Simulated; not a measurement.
With DFT-PBE with PAW potentials, SnO2 in the rutile structure (P4_2/mnm) relaxes to a = 4.827 Å, c = 3.238 Å. Sn has 6 nearest neighbours from 2.09 Å (octahedral); O has 3 nearest neighbours from 2.09 Å (trigonal planar). Its formation energy from the elements is -1.60 eV/atom, with no fitted shifts.

It is gapped at this level: 0.68 eV (direct). The valence maximum lies at Γ and the conduction minimum at Γ. The screened hybrid HSE06 puts the gap at 2.38 eV. Gap from PBE with spin–orbit coupling: 0.69 eV. The electron mass is 0.16, 0.17, 0.17 mₑ (principal values). The hole mass is 1.9 along z (mₑ).

An equation-of-state fit gives a bulk modulus of 165 GPa. The relaxed-ion elastic constants in GPa are C11 = 209, C12 = 140, C13 = 128, C33 = 376, C44 = 84.6, C66 = 177. The elastic constants imply a Debye temperature near 509 K. Perturbation theory gives ε∞ = 4.76 (xx = yy), 5.04 (zz). Letting the ions move raises it to ε0 = 14.0 (xx = yy), 10.9 (zz). Born charges are Sn +4.30, O -2.15 e. The phonon dispersion is stable (no imaginary branch). Without the LO–TO term the highest mode at Γ lies at 706 cm⁻¹. Bader charges are Sn +2.47, O -1.23 e.

Measured, for comparison: a (Å) 4.737 [room temperature; as given in Zenji Hiroi, Progress in Solid State Chemistry (2015), arXiv:1503.02262] against 4.827; c (Å) 3.186 [room temperature; as given in Zenji Hiroi, Progress in Solid State Chemistry (2015), arXiv:1503.02262] against 3.238; ε∞ 4.06 [temperature not stated; as given in Jiangang He, Cesare Franchini, Journal of Physics Condensed Matter (2017), arXiv:1706.08159] against 4.85. The calculation is for a static lattice.

Symmetry was held in the PBE relaxation. The references are the lowest solids computed at this level, not always the standard phases (solids in place of the gases). Scalar-relativistic: spin–orbit coupling is off unless named, which matters more the heavier the elements.

Potentials: the later of the program's two PAW sets.
